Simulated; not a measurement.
A calculation on 1T (CdI2-type) SnS2 returned lattice constant a 3.626 Å, lattice parameter c 5.574 Å.

For reference: lattice constant a 3.646 Å (measured, room temperature, not corrected to a static lattice, our sources range from 3.640 to 3.650; as tabulated in Lima et al. (2018), arXiv:1803.05430); lattice parameter c 5.893 Å (measured, room temperature, not corrected to a static lattice; as tabulated in Lima et al. (2018), arXiv:1803.05430).

Q: Which level of theory produced these numbers?
A) RPBE
B) PBEsol-D3(BJ)
C) LC-ωPBE
D) PBE+SOC

A: B, PBEsol-D3(BJ)

The others give: PBE+SOC 3.702 Å, 6.983 Å; LC-ωPBE 3.613 Å, 6.567 Å; RPBE 3.739 Å, 7.819 Å.

Unless a cell is named, each level is at its own relaxed cell (LC-ωPBE 24.75, PBE+SOC 27.62, PBEsol-D3(BJ) 21.15, RPBE 31.55 Å³/atom).

Caveats: for a layered or molecular solid the relaxed cell lies over 5 % above the published volume, where the minimum can be shallow (PBE+SOC, RPBE, LC-ωPBE); the cell comes from a level without a dispersion term, which matters for the spacing of layers, chains or molecules (PBE+SOC, LC-ωPBE, RPBE). The program's density-functional and Hartree–Fock values are scalar-relativistic unless marked +SOC, with PAW data made under PBE.
